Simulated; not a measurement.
# AlB (quintet): wave-function methods side by side, cc-pVDZ

How much of the correlation energy of AlB (quintet) does each wave-function method recover here?

Method: cc-pVDZ, core rule «outside noble gas», up to 6 orbitals frozen; program: unnamed code, Gaussian basis.

The runs, in order: UHF; CCSD(T) on ROHF; CCSD(T) on UHF; BCCD(T) on ROHF; CISD; CCSDT(Q) on ROHF; CCSDT(Q) on UHF; CISDTQ; CASSCF and MRCISD+Q, 6 electrons in 8 orbitals; CASSCF and NEVPT2, 6 electrons in 8 orbitals; Full CI.

17 further runs of the same task are left out: 2 for a known fault of the program, 5 that didn't finish, 10 set aside as unsound or not needed.

### 1 The system

The geometry is a PBE0/def2-TZVP stationary point (not a proven minimum) of the parent state, kept for this charge and spin.

2 atoms, charge 0, spin multiplicity 5.

Atoms are counted from 1 here; the program's logs count them from 0.

Bond lengths: B1–Al2 2.023 Å.

In the tables R marks a restricted open-shell determinant and U an unrestricted one; 'valence' is the active space of 6 electrons in 8 orbitals; energies count from the table's Hartree-Fock row.

### 2 UHF

The input, in.yaml:

```yaml
crystal:
  periodic: [false, false, false]
  atoms:
    - {symbol: B, position_ang: [0.000000, 0.000000, 0.000000]}
    - {symbol: Al, position_ang: [0.000000, 0.000000, 2.023407]}
basis:
  gaussian: {orbitals: cc-pVDZ}
magnetization: {spin_polarized: true, initial_magnetization: 4}
hamiltonian: {xc: hf}
output: {orbitals: {seedname: orbitals}}
```

Launch:

```
$ dft run in.yaml --threads 1 --pin off --events-out ev --progress --plain --max-ram 2393MiB
```

The log of the run:

```text
Functional definition: HF
  name "HF"
  cite "Fock, Z. Phys. 61, 126 (1930) doi:10.1007/BF01340294"
  parent pbe
  exchange = exact_x
  correlation = 0
315 factors; integrals over basis functions are off by at most 8.9e-4 eV
mean field evaluation 1: about -7248.8289 eV, gradient 7.8e0 eV
mean field evaluation 2: about -7248.9611 eV, gradient 7.7e0 eV
mean field evaluation 4: about -7249.8417 eV, gradient 1.6e0 eV
mean field evaluation 8: about -7249.9080 eV, gradient 1.4e-1 eV
mean field evaluation 16: about -7249.9094 eV, gradient 2.3e-5 eV
mean field evaluation 32: about -7245.5200 eV, gradient 9.1e0 eV
mean field evaluation 64: about -7249.8262 eV, gradient 6.2e-1 eV
mean field -7249.90944919 eV, -266.4292580925 hartree, gradient 2.3e-5 eV, S^2 6.002550; 0 other end points of the search recorded, 0 dependent functions left out
reference -7249.90944919 eV, -266.4292580925 hartree; 11, 7 occupied and 21, 25 virtual orbitals, 315 factors
Total energy: -7249.90944919 eV, -266.4292580925 hartree
```

It took 0.3 s on 1 thread of Intel Xeon Platinum 8488C, shared host.

From the report: ⟨S²⟩ of the determinant 6.003 (pure quintet: 6.00).

### 3 CCSD(T) on ROHF

The input, in.yaml:

```yaml
crystal:
  periodic: [false, false, false]
  atoms:
    - {symbol: B, position_ang: [0.000000, 0.000000, 0.000000]}
    - {symbol: Al, position_ang: [0.000000, 0.000000, 2.023407]}
basis:
  gaussian: {orbitals: cc-pVDZ}
magnetization: {spin_polarized: false, initial_magnetization: 4}
correlation: {method: ccsd_t, electrons: outside_noble_gas}
output: {forces: true}
```

Launched as before.

The log of the run, shortened:

```text
Functional definition: HF
  name "HF"
  cite "Fock, Z. Phys. 61, 126 (1930) doi:10.1007/BF01340294"
  parent pbe
[...]
315 factors; integrals over basis functions are off by at most 8.9e-4 eV
[...]
mean field -7249.89165667 eV, -266.4286042295 hartree, gradient 2.3e-6 eV, S^2 6.000000; 7 other end points of the search recorded, 0 dependent functions left out
[...]
determinant -7249.89165667 eV, -266.4286042295 hartree, with singles and doubles -7252.53923320 eV, -266.5259008723 hartree
determinant -7248.06881253 eV, -266.3616159428 hartree, with singles and doubles -7250.07412838 eV, -266.4353099414 hartree
determinant -7247.09250420 eV, -266.3257372735 hartree, with singles and doubles -7249.76051235 eV, -266.4237847646 hartree
determinant -7246.72164317 eV, -266.3121083820 hartree, with singles and doubles -7249.69907712 eV, -266.4215270616 hartree
6 core orbitals not correlated: weight in the atoms' cores, before any rotation towards them, 1.000 or more for the frozen orbitals, at most 0.000 for the correlated occupied ones
reference -7249.89165667 eV, -266.4286042295 hartree; 5, 1 occupied and 21, 25 virtual orbitals, 315 factors
second order -2.09533155 eV of doubles, -0.01043225 eV of singles
cycle   1  -2.64763543 eV  change   -5.9e-5 eV  update   4.0e-4
[...]
cycle   9  -2.64771485 eV  change    1.7e-7 eV  update   2.6e-7
perturbative correction -0.14756112 eV, -0.0054227710 hartree
[...]
Total energy: -7252.68693263 eV, -266.5313287265 hartree
Atom 0 at     0.000000     0.000000     0.000000 Å, force    -0.000000     0.000000     0.704635 eV/Å
Atom 1 at     0.000000     0.000000     2.023407 Å, force    -0.000000     0.000000    -0.704635 eV/Å
Dipole moment:    -0.000000    -0.000000     0.489140 e Å
```

Run time: 1.9 s. Hardware: 1 thread of Intel Xeon Platinum 8488C, shared host.

From the report: correlation -2.7953 eV; T1 0.032; largest double amplitude 0.09.

### 4 CCSD(T) on UHF

Changes to in.yaml since step 3:

```diff
@@ -7,3 +7,3 @@
   gaussian: {orbitals: cc-pVDZ}
-magnetization: {spin_polarized: false, initial_magnetization: 4}
+magnetization: {spin_polarized: true, initial_magnetization: 4}
 correlation: {method: ccsd_t, electrons: outside_noble_gas}
```

Same command.

The log of the run, shortened:

```text
Functional definition: HF
  name "HF"
  cite "Fock, Z. Phys. 61, 126 (1930) doi:10.1007/BF01340294"
  parent pbe
[...]
315 factors; integrals over basis functions are off by at most 8.9e-4 eV
[...]
mean field -7249.90944919 eV, -266.4292580925 hartree, gradient 1.6e-6 eV, S^2 6.002550; 9 other end points of the search recorded, 0 dependent functions left out
determinant -7249.90944919 eV, -266.4292580925 hartree, with singles and doubles -7252.54057486 eV, -266.5259501776 hartree
determinant -7248.14514429 eV, -266.3644210833 hartree, with singles and doubles -7250.07655639 eV, -266.4353991688 hartree
determinant -7247.57604228 eV, -266.3435069705 hartree, with singles and doubles -7249.76486863 eV, -266.4239448552 hartree
determinant -7246.76131829 eV, -266.3135664161 hartree, with singles and doubles -7249.70080772 eV, -266.4215906600 hartree
6 core orbitals not correlated: weight in the atoms' cores, before any rotation towards them, 1.000 or more for the frozen orbitals, at most 0.000 for the correlated occupied ones
reference -7249.90944919 eV, -266.4292580925 hartree; 5, 1 occupied and 21, 25 virtual orbitals, 315 factors
second order -2.08725754 eV of doubles, -0.00000000 eV of singles
cycle   1  -2.63121655 eV  change   -9.1e-5 eV  update   7.8e-4
[...]
cycle   9  -2.63133932 eV  change    3.2e-7 eV  update   2.1e-7
perturbative correction -0.14675528 eV, -0.0053931571 hartree
[...]
Total energy: -7252.68754379 eV, -266.5313511860 hartree
Atom 0 at     0.000000     0.000000     0.000000 Å, force     0.000000    -0.000000     0.705141 eV/Å
Atom 1 at     0.000000     0.000000     2.023407 Å, force    -0.000000     0.000000    -0.705141 eV/Å
Dipole moment:     0.000000    -0.000000     0.487565 e Å
```

Wall time 2.1 s (1 thread of Intel Xeon Platinum 8488C, shared host).

From the report: ⟨S²⟩ of the determinant 6.003 (pure quintet: 6.00); correlation -2.7781 eV; T1 0.033; largest double amplitude 0.09.

### 5 BCCD(T) on ROHF

The input, in.yaml:

```yaml
crystal:
  periodic: [false, false, false]
  atoms:
    - {symbol: B, position_ang: [0.000000, 0.000000, 0.000000]}
    - {symbol: Al, position_ang: [0.000000, 0.000000, 2.023407]}
basis:
  gaussian: {orbitals: cc-pVDZ}
magnetization: {spin_polarized: false, initial_magnetization: 4}
correlation: {method: bccd_t, electrons: outside_noble_gas}
```

Launched as before.

The log of the run, shortened:

```text
Functional definition: HF
  name "HF"
  cite "Fock, Z. Phys. 61, 126 (1930) doi:10.1007/BF01340294"
  parent pbe
[...]
315 factors; integrals over basis functions are off by at most 8.9e-4 eV
[...]
mean field -7249.89165667 eV, -266.4286042295 hartree, gradient 2.3e-6 eV, S^2 6.000000; 7 other end points of the search recorded, 0 dependent functions left out
[...]
determinant -7249.89165667 eV, -266.4286042295 hartree, with singles and doubles -7252.53923320 eV, -266.5259008723 hartree
determinant -7248.06881253 eV, -266.3616159428 hartree, with singles and doubles -7250.07412838 eV, -266.4353099414 hartree
determinant -7247.09250420 eV, -266.3257372735 hartree, with singles and doubles -7249.76051235 eV, -266.4237847646 hartree
determinant -7246.72164317 eV, -266.3121083820 hartree, with singles and doubles -7249.69907712 eV, -266.4215270616 hartree
6 core orbitals not correlated: weight in the atoms' cores, before any rotation towards them, 1.000 or more for the frozen orbitals, at most 0.000 for the correlated occupied ones
reference -7249.89165667 eV, -266.4286042295 hartree; 5, 1 occupied and 21, 25 virtual orbitals, 315 factors
second order -2.09533155 eV of doubles, -0.01043225 eV of singles
cycle   1  -2.63683336 eV  change    1.1e-2 eV  update   1.1e-2
[...]
cycle  10  -2.63593604 eV  change    6.7e-7 eV  update   3.8e-6
perturbative correction -0.15596721 eV, -0.0057316892 hartree
Total energy: -7252.68355992 eV, -266.5312047815 hartree
```

Wall time 1.4 s (1 thread of Intel Xeon Platinum 8488C, shared host).

From the report: correlation -2.7919 eV; largest double amplitude 0.09.

### 6 CISD

Changes to in.yaml since step 5:

```diff
@@ -8,2 +8,2 @@
 magnetization: {spin_polarized: false, initial_magnetization: 4}
-correlation: {method: bccd_t, electrons: outside_noble_gas}
+correlation: {active_space: {ras: {orbitals: [1, 4, 21], electrons: 6, max_holes: 2, max_particles: 2}, fixed_orbitals: true}}
```

Same command.

The log of the run:

```text
Functional definition: HF
  name "HF"
  cite "Fock, Z. Phys. 61, 126 (1930) doi:10.1007/BF01340294"
  parent pbe
  exchange = exact_x
  correlation = 0
315 factors; integrals over basis functions are off by at most 8.9e-4 eV
mean field evaluation 1: about -7248.8462 eV, gradient 7.4e0 eV
mean field evaluation 2: about -7248.9406 eV, gradient 7.6e0 eV
mean field evaluation 4: about -7249.8230 eV, gradient 1.9e0 eV
mean field evaluation 8: about -7249.8860 eV, gradient 3.2e-1 eV
mean field evaluation 16: about -7249.8917 eV, gradient 2.6e-5 eV
mean field evaluation 32: about -7249.8864 eV, gradient 2.0e-1 eV
mean field -7249.89165667 eV, -266.4286042295 hartree, gradient 2.3e-6 eV, S^2 6.000000; 4 other end points of the search recorded, 0 dependent functions left out
reference -7249.89165667 eV, -266.4286042295 hartree; 11, 7 occupied and 21, 25 virtual orbitals, 315 factors
state -7252.54832486 eV, -266.5262349847 hartree
Total energy: -7252.54832486 eV, -266.5262349847 hartree
```

Run time: 0.97 s. Hardware: 1 thread of Intel Xeon Platinum 8488C, shared host.

From the report: 3,472 determinants.

### 7 CCSDT(Q) on ROHF

Changes to in.yaml since step 6:

```diff
@@ -8,2 +8,2 @@
 magnetization: {spin_polarized: false, initial_magnetization: 4}
-correlation: {active_space: {ras: {orbitals: [1, 4, 21], electrons: 6, max_holes: 2, max_particles: 2}, fixed_orbitals: true}}
+correlation: {method: ccsdt_q, electrons: outside_noble_gas}
```

The command is unchanged.

The log of the run, shortened:

```text
Functional definition: HF
  name "HF"
  cite "Fock, Z. Phys. 61, 126 (1930) doi:10.1007/BF01340294"
  parent pbe
[...]
577 factors; integrals over basis functions are off by at most 2.0e-7 eV
[...]
mean field -7249.89168383 eV, -266.4286052276 hartree, gradient 2.3e-6 eV, S^2 6.000000; 7 other end points of the search recorded, 0 dependent functions left out
[...]
determinant -7249.89168383 eV, -266.4286052276 hartree, with singles and doubles -7252.53925641 eV, -266.5259017252 hartree
determinant -7248.06884190 eV, -266.3616170225 hartree, with singles and doubles -7250.07413501 eV, -266.4353101850 hartree
determinant -7247.09253865 eV, -266.3257385396 hartree, with singles and doubles -7249.76054086 eV, -266.4237858122 hartree
determinant -7246.72166041 eV, -266.3121090158 hartree, with singles and doubles -7249.69910817 eV, -266.4215282025 hartree
6 core orbitals not correlated: weight in the atoms' cores, before any rotation towards them, 1.000 or more for the frozen orbitals, at most 0.000 for the correlated occupied ones
reference -7249.89168383 eV, -266.4286052276 hartree; 5, 1 occupied and 21, 25 virtual orbitals, 577 factors
second order -2.09532864 eV of doubles, -0.01043198 eV of singles
cycle   1  -2.45604644 eV  change   -3.5e-1 eV  update   8.0e-2
[...]
cycle  16  -2.83600730 eV  change    8.1e-8 eV  update   4.8e-7
perturbative correction -0.01179995 eV, -0.0004336401 hartree
Total energy: -7252.73949108 eV, -266.5332602138 hartree
```

Wall time 3.8 s (1 thread of Intel Xeon Platinum 8488C, shared host).

From the report: correlation -2.8478 eV; T1 0.034; largest double amplitude 0.11.

(Continued in part 2 of 2.)
